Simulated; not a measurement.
SnTe (rock salt, space group No. 225), a = b = c = 6.2884 Å, α = β = γ = 90.00°; the cell used has 2 atoms.

Relaxed with PBEsol. Plane-wave PAW PBEsol gives no gap.

Problem. What gap does HSE06 give on the same cell (PAW)?

Solution. 0.11 eV. The hybrid was solved on a coarser mesh and at special points; its gap is the smallest among all of these. On such a mesh it can open a false gap in a semimetal.

```
k  v1 PBEsol  c1 PBEsol    v1 HSE06    c1 HSE06
-  ---------  ---------  ----------  ----------
Γ      -2.10       3.40  (withheld)  (withheld)
X      -3.72       2.14  (withheld)  (withheld)
L       0.00       0.16        0.00        0.11
W      -0.76       0.88  (withheld)  (withheld)
K      -2.69       3.09  (withheld)  (withheld)
```

Problem. Top valence (v1) and lowest conduction level (c1) in eV from each method's valence maximum (which need not be a listed point): supply the withheld HSE06 values.

Solution. 
- W, v1 HSE06: -1.14
- W, c1 HSE06: 0.98
- Γ, v1 HSE06: -2.68
- Γ, c1 HSE06: 3.76
- K, v1 HSE06: -3.20
- K, c1 HSE06: 3.33
- X, v1 HSE06: -4.47
- X, c1 HSE06: 2.26

Cost on shared cores: the PBEsol run (SCF on a 11×11×11 mesh, then bands and DOS) around 40 core-seconds (rough), the HSE06 run (SCF on 6×6×6, then a few points) around 4 core-minutes (rough); the tasks are unlike.

Space group Fm-3m (rock salt). Symmetry was held in the PBEsol relaxation. The measured gap is 0.30 eV (bulk gap, ARPES or transport; rounded; 0 K or low temperature; 4 K; as given in Yoichi Ando, Journal of the Physical Society of Japan (2013), arXiv:1304.5693), which this level misses. Scalar-relativistic: spin–orbit coupling is off unless named, which matters more the heavier the elements.

Potentials: the later of the program's two PAW sets.
